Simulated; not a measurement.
# BSi (doublet): one geometry, many settings at distance Si1–B2 = 1.919 Å

Aim: run BSi (doublet) at one geometry under a spread of methods and options, and see what each costs and gives.

Computed with an electronic-structure code, Gaussian basis. Level: the settings change from run to run.

13 further runs of the same task are left out: 3 for a known fault of the program, 9 that didn't finish, 1 set aside as unsound or not needed.

### 1 What is computed

The geometry derives from a PBE0/def2-TZVP stationary point (not a proven minimum). One bond is set to the value named and the two fragments are kept rigid.

2 atoms, charge 0, spin multiplicity 2.

Atoms are counted from 1 here; the program's logs count them from 0.

Bond lengths: Si1–B2 1.919 Å.

### 2 CASSCF(5,4)/def2-mTZVP

File in.yaml:

```yaml
crystal:
  periodic: [false, false, false]
  atoms:
    - {symbol: Si, position_ang: [0.000000, 0.000000, 0.000000]}
    - {symbol: B, position_ang: [0.000000, 0.000000, 1.919159]}
basis:
  gaussian: {orbitals: def2-mTZVP}
magnetization: {spin_polarized: false, initial_magnetization: 1}
correlation: {active_space: {window: {electrons: 5, orbitals: 4}}}
```

The run is started by

```sh
> dft run in.yaml --threads 1 --pin off --events-out ev --progress --plain --max-ram 2393MiB
```

The log of the run:

```text
Functional definition: HF
  name "HF"
  cite "Fock, Z. Phys. 61, 126 (1930) doi:10.1007/BF01340294"
  parent pbe
  exchange = exact_x
  correlation = 0
354 factors; integrals over basis functions are off by at most 1.5e-3 eV
mean field evaluation 1: about -8527.0276 eV, gradient 5.1e0 eV
mean field evaluation 2: about -8527.0310 eV, gradient 5.1e0 eV
mean field evaluation 4: about -8527.2937 eV, gradient 1.7e0 eV
mean field evaluation 8: about -8527.3620 eV, gradient 1.7e-1 eV
mean field evaluation 16: about -8527.4145 eV, gradient 1.1e0 eV
mean field evaluation 32: about -8527.7452 eV, gradient 3.1e-6 eV
mean field evaluation 64: about -8527.3630 eV, gradient 1.1e-1 eV
mean field evaluation 96: about -8527.9656 eV, gradient 1.5e0 eV
mean field evaluation 128: about -8527.3631 eV, gradient 5.1e-4 eV
mean field evaluation 160: about -8527.3619 eV, gradient 1.7e-1 eV
mean field -8528.16530700 eV, -313.4042944342 hartree, gradient 5.7e-6 eV, S^2 0.750000; 15 other end points of the search recorded, 0 dependent functions left out
reference -8528.16530700 eV, -313.4042944342 hartree; 10, 9 occupied and 31, 32 virtual orbitals, 354 factors
state -8529.12444919 eV, -313.4395422597 hartree
Total energy: -8529.12444919 eV, -313.4395422597 hartree
```

Run time: 1.6 s. Hardware: 1 thread of AMD EPYC 7B13, shared host.

From the report: 24 determinants; active occupations 1.98, 1.85, 1.01, 0.16.

### 3 NEVPT2(3,5)/6-31G

File in.yaml:

```yaml
crystal:
  periodic: [false, false, false]
  atoms:
    - {symbol: Si, position_ang: [0.000000, 0.000000, 0.000000]}
    - {symbol: B, position_ang: [0.000000, 0.000000, 1.919159]}
basis:
  gaussian: {orbitals: 6-31G}
magnetization: {spin_polarized: false, initial_magnetization: 1}
correlation: {method: sc_nevpt2, electrons: outside_noble_gas, active_space: {window: {electrons: 3, orbitals: 5}}}
```

Same command.

The log of the run, cut to the lines that bear on the results:

```text
Functional definition: HF
  name "HF"
  cite "Fock, Z. Phys. 61, 126 (1930) doi:10.1007/BF01340294"
  parent pbe
[...]
266 factors; integrals over basis functions are off by at most 1.0e-4 eV
[...]
mean field -8526.95895169 eV, -313.3599616941 hartree, gradient 3.1e-6 eV, S^2 0.750000; 15 other end points of the search recorded, 0 dependent functions left out
reference -8526.95895169 eV, -313.3599616941 hartree; 10, 9 occupied and 12, 13 virtual orbitals, 266 factors
state -8528.01049631 eV, -313.3986052461 hartree
state -8528.01049631 eV, -313.3986052461 hartree; corrected -8529.38122586 eV, -313.4489786282 hartree
state -8527.95502489 eV, -313.3965667091 hartree
state -8527.95502489 eV, -313.3965667091 hartree; corrected -8529.29435975 eV, -313.4457863573 hartree
state -8528.01049631 eV, -313.3986052461 hartree; corrected -8529.38122586 eV, -313.4489786282 hartree
[...]
Total energy: -8529.38122586 eV, -313.4489786282 hartree
```

It took 0.84 s on 1 thread of AMD EPYC 7B13, shared host.

From the report: 12 determinants; active occupations 1.00, 0.92, 0.92, 0.08, 0.08.

### 4 CCSDT(Q)/def2-SVP

File in.yaml:

```yaml
crystal:
  periodic: [false, false, false]
  atoms:
    - {symbol: Si, position_ang: [0.000000, 0.000000, 0.000000]}
    - {symbol: B, position_ang: [0.000000, 0.000000, 1.919159]}
basis:
  gaussian: {orbitals: def2-SVP, point_charges: [{charge: 0.50, position_ang: [4.121, 0.747, 0.012]}]}
magnetization: {spin_polarized: false, initial_magnetization: 1}
hamiltonian: {xc: {name: r2SCAN}, pseudopotentials: {relativity: scalar}}
correlation: {method: ccsdt_q, electrons: valence}
scf: {lower_state_search: light}
```

Launched as before.

The log of the run, cut to the lines that bear on the results:

```text
Functional definition: r2SCAN
  name "r2SCAN"
  cite "Furness, Kaplan, Ning, Perdew & Sun, J. Phys. Chem. Lett. 11, 8208 (2020) doi:10.1021/acs.jpclett.0c02405"
  cite "Furness, Kaplan, Ning, Perdew & Sun, J. Phys. Chem. Lett. 11, 9248 (2020) doi:10.1021/acs.jpclett.0c03077"
  parent r2scan
[...]
498 factors; integrals over basis functions are off by at most 1.6e-7 eV
[...]
mean field -8557.98624284 eV, -314.5001936129 hartree, gradient 1.5e-6 eV, S^2 0.750000; 12 other end points of the search recorded, 0 dependent functions left out
[...]
unrestricted determinant -8541.06071046 eV, -313.8781917707 hartree, S^2 1.8053
6 core orbitals not correlated: weight in the atoms' cores, before any rotation towards them, 1.000 or more for the frozen orbitals, at most 0.000 for the correlated occupied ones
reference -8538.97523066 eV, -313.8015518015 hartree; 4, 3 occupied and 22, 23 virtual orbitals, 498 factors
second order -4.74763085 eV of doubles, -0.22540850 eV of singles
cycle   1  -4.70339170 eV  change    2.6e-1 eV  update   1.7e-1
[...]
cycle   9  -5.69200245 eV  change    2.0e-7 eV  update   5.9e-7
perturbative correction -0.05770043 eV, -0.0021204518 hartree
Total energy: -8544.72493354 eV, -314.0128494850 hartree
Relativity: scalar
```

Wall time 16 s (1 thread of AMD EPYC 7B13, shared host).

From the report: correlation -5.7497 eV; T1 0.017; largest double amplitude 0.18. The orbitals are Kohn-Sham ones, so correlation energy and T1 don't compare with those on Hartree-Fock orbitals.

### 5 NEVPT4(SD)(3,4)/STO-3G

File in.yaml:

```yaml
crystal:
  periodic: [false, false, false]
  atoms:
    - {symbol: Si, position_ang: [0.000000, 0.000000, 0.000000]}
    - {symbol: B, position_ang: [0.000000, 0.000000, 1.919159]}
basis:
  gaussian: {orbitals: STO-3G}
magnetization: {spin_polarized: false, initial_magnetization: 1}
correlation: {method: fic_nevpt4_sd, electrons: valence, active_space: {window: {electrons: 3, orbitals: 4}}}
accuracy: high
```

Launched as before.

The log of the run, cut to the lines that bear on the results:

```text
Functional definition: HF
  name "HF"
  cite "Fock, Z. Phys. 61, 126 (1930) doi:10.1007/BF01340294"
  parent pbe
[...]
224 factors; integrals over basis functions are off by at most 1.0e-8 eV
[...]
mean field -8426.38635095 eV, -309.6639867875 hartree, gradient 2.6e-8 eV, S^2 0.750000; 17 other end points of the search recorded, 0 dependent functions left out
reference -8426.38635095 eV, -309.6639867875 hartree; 10, 9 occupied and 4, 5 virtual orbitals, 224 factors
state -8428.00018248 eV, -309.7232940024 hartree
state -8428.00018248 eV, -309.7232940024 hartree; corrected -8429.37667322 eV, -309.7738791042 hartree
state -8427.41397337 eV, -309.7017512150 hartree
state -8427.41397337 eV, -309.7017512150 hartree; corrected -8428.43180345 eV, -309.7391557807 hartree
state -8428.00018248 eV, -309.7232940024 hartree; corrected -8429.37667322 eV, -309.7738791042 hartree
state -8427.96741312 eV, -309.7220897508 hartree
state -8427.96741312 eV, -309.7220897508 hartree; corrected -8429.37771563 eV, -309.7739174121 hartree
state -8427.96741312 eV, -309.7220897508 hartree; corrected -8429.37771563 eV, -309.7739174121 hartree
the orbitals are reached from a further start. From the first start the search ends at -8427.41260309 eV, -309.7017008581 hartree
WARN: the results are in doubt because another end's mean lies 0.033 eV lower, and its corrected mean 0.001 eV higher
Total energy: -8429.37771563 eV, -309.7739174121 hartree
In doubt: another end's mean lies 0.033 eV lower, and its corrected mean 0.001 eV higher
```

It took 0.96 s on 1 thread of AMD EPYC 7B13, shared host.

From the report: 6 determinants; active occupations 1.69, 1.00, 0.26, 0.05. The program marks this result as in doubt; its last lines say why.

### 6 CCSD(T) on UHF/6-31G*

File in.yaml:

```yaml
crystal:
  periodic: [false, false, false]
  atoms:
    - {symbol: Si, position_ang: [0.000000, 0.000000, 0.000000]}
    - {symbol: B, position_ang: [0.000000, 0.000000, 1.919159]}
basis:
  gaussian: {orbitals: "6-31G*"}
magnetization: {spin_polarized: true, initial_magnetization: 1}
correlation: {method: ccsd_t, electrons: all}
scf: {lower_state_search: light}
output: {forces: true}
```

Same command.

The log of the run, cut to the lines that bear on the results:

```text
Functional definition: HF
  name "HF"
  cite "Fock, Z. Phys. 61, 126 (1930) doi:10.1007/BF01340294"
  parent pbe
[...]
306 factors; integrals over basis functions are off by at most 8.1e-4 eV
[...]
mean field -8528.65328891 eV, -313.4222274384 hartree, gradient 1.3e-6 eV, S^2 1.803081; 26 other end points of the search recorded, 0 dependent functions left out
determinant -8528.65328891 eV, -313.4222274384 hartree, with singles and doubles -8532.62564172 eV, -313.5682087117 hartree
determinant -8528.56587020 eV, -313.4190148604 hartree, with singles and doubles -8532.61301643 eV, -313.5677447409 hartree
determinant -8527.94294904 eV, -313.3961229299 hartree, with singles and doubles -8532.08629614 eV, -313.5483881273 hartree
determinant -8527.78766754 eV, -313.3904164400 hartree, with singles and doubles -8531.85926886 eV, -313.5400450286 hartree
[...]
determinant -8527.94294904 eV, -313.3961229299 hartree, with singles and doubles -8532.09683662 eV, -313.5487754830 hartree
determinant -8526.78152382 eV, -313.3534413401 hartree, with singles and doubles -8532.10726360 eV, -313.5491586674 hartree
reference -8528.65328891 eV, -313.4222274384 hartree; 10, 9 occupied and 24, 25 virtual orbitals, 306 factors
second order -3.08200759 eV of doubles, -0.00000000 eV of singles
cycle   1  -3.99575886 eV  change   -1.9e-6 eV  update   3.6e-6
[...]
cycle   8  -3.99576177 eV  change   -3.5e-8 eV  update   9.8e-8
perturbative correction -0.25528640 eV, -0.0093816022 hartree
WARN: the results are in doubt because among natural orbitals the method converges to other amplitudes
[...]
Total energy: -8532.90433707 eV, -313.5784505772 hartree
Atom 0 at     0.000000     0.000000     0.000000 Å, force     0.000000    -0.000000    -0.016804 eV/Å
Atom 1 at     0.000000     0.000000     1.919159 Å, force     0.000000     0.000000     0.016804 eV/Å
Dipole moment:     0.000000    -0.000000    -0.032377 e Å
In doubt: among natural orbitals the method converges to other amplitudes
```

Wall time 14 s (1 thread of AMD EPYC 7B13, shared host).

From the report: ⟨S²⟩ of the determinant 1.803 (pure doublet: 0.75); correlation -4.2510 eV; T1 0.019; largest double amplitude 0.12. The determinant is far from a pure spin state, so its energy mixes those of several spin states (harmless only where they are near-degenerate, as at dissociation). Mind the lines of doubt at the end of the log.

### 7 BCCD on ROHF/def2-SVP

File in.yaml:

```yaml
crystal:
  periodic: [false, false, false]
  atoms:
    - {symbol: Si, position_ang: [0.000000, 0.000000, 0.000000]}
    - {symbol: B, position_ang: [0.000000, 0.000000, 1.919159]}
basis:
  gaussian: {orbitals: def2-SVP, point_charges: [{charge: -0.50, position_ang: [4.973, 0.059, -0.331]}]}
magnetization: {spin_polarized: false, initial_magnetization: 1}
hamiltonian: {pseudopotentials: {relativity: scalar}}
correlation: {method: bccd, electrons: all}
output: {forces: true}
```

Same command.

The log of the run, cut to the lines that bear on the results:

```text
Functional definition: HF
  name "HF"
  cite "Fock, Z. Phys. 61, 126 (1930) doi:10.1007/BF01340294"
  parent pbe
[...]
312 factors; integrals over basis functions are off by at most 1.1e-3 eV
[...]
mean field -8540.00736411 eV, -313.8394820062 hartree, gradient 2.4e-6 eV, S^2 0.750000; 19 other end points of the search recorded, 0 dependent functions left out
[...]
determinant -8540.00736411 eV, -313.8394820062 hartree, with singles and doubles -8544.52320809 eV, -314.0054362115 hartree
determinant -8539.87979073 eV, -313.8347937708 hartree, with singles and doubles -8544.40804234 eV, -314.0012039483 hartree
determinant -8539.63542632 eV, -313.8258135445 hartree, with singles and doubles -8544.15482779 eV, -313.9918984852 hartree
determinant -8539.49498615 eV, -313.8206524633 hartree, with singles and doubles -8543.86071296 eV, -313.9810899646 hartree
[...]
determinant -8539.03938149 eV, -313.8039093012 hartree, with singles and doubles -8544.28297656 eV, -313.9966078654 hartree
unrestricted determinant -8541.06491920 eV, -313.8783464389 hartree, S^2 1.8082
reference -8540.00736411 eV, -313.8394820062 hartree; 10, 9 occupied and 22, 23 virtual orbitals, 312 factors
second order -3.50927385 eV of doubles, -0.05113325 eV of singles
cycle   1  -4.53912779 eV  change   -1.1e-2 eV  update   3.7e-2
[...]
cycle  23  -4.50229432 eV  change    1.1e-7 eV  update   4.8e-8
WARN: the results are in doubt because among natural orbitals full CI differs from the method by -0.086 eV
[...]
Total energy: -8544.50965843 eV, -314.0049382708 hartree
Relativity: scalar
Atom 0 at     0.000000     0.000000     0.000000 Å, force     0.036722     0.000436    -0.657324 eV/Å
Atom 1 at     0.000000     0.000000     1.919159 Å, force     0.021938     0.000260     0.644954 eV/Å
Dipole moment:     0.134875     0.001600    -0.131188 e Å
In doubt: among natural orbitals full CI differs from the method by -0.086 eV
```

It took 16 s on 1 thread of AMD EPYC 7B13, shared host.

From the report: correlation -4.5023 eV; largest double amplitude 0.16. The program marks this result as in doubt; its last lines say why.

### 8 All runs side by side

 † marks a result that the program doubts.

```tsv
level	correlated	functions	energy (eV)	time
CASSCF(5,4)/def2-mTZVP		41	-8529.1244	1.6 s
NEVPT2(3,5)/6-31G	outside noble gas	22	-8529.3812	0.84 s
CCSDT(Q)/def2-SVP (beside a point charge, on r2SCAN orbitals, relativity set)	valence	32	-8544.7249	16 s
NEVPT4(SD)(3,4)/STO-3G †	valence	14	-8429.3777	0.96 s
CCSD(T) on UHF/6-31G* †	all	34	-8532.9043	14 s
BCCD on ROHF/def2-SVP (beside a point charge, relativity set) †	all	32	-8544.5097	16 s
```

### 9 Summary of results

| quantity | value |
| --- | --- |
| runs | 6 |
| quickest | NEVPT2(3,5)/6-31G, 0.84 s |
| slowest | BCCD on ROHF/def2-SVP (beside a point charge, relativity set) †, 16 s |

**Reading.** Total energies in different bases, with other cores or another treatment of relativity can't be set against each other. BCCD on ROHF/def2-SVP (beside a point charge, relativity set) † took 19 times as long as NEVPT2(3,5)/6-31G; the jobs differ in more than the method.
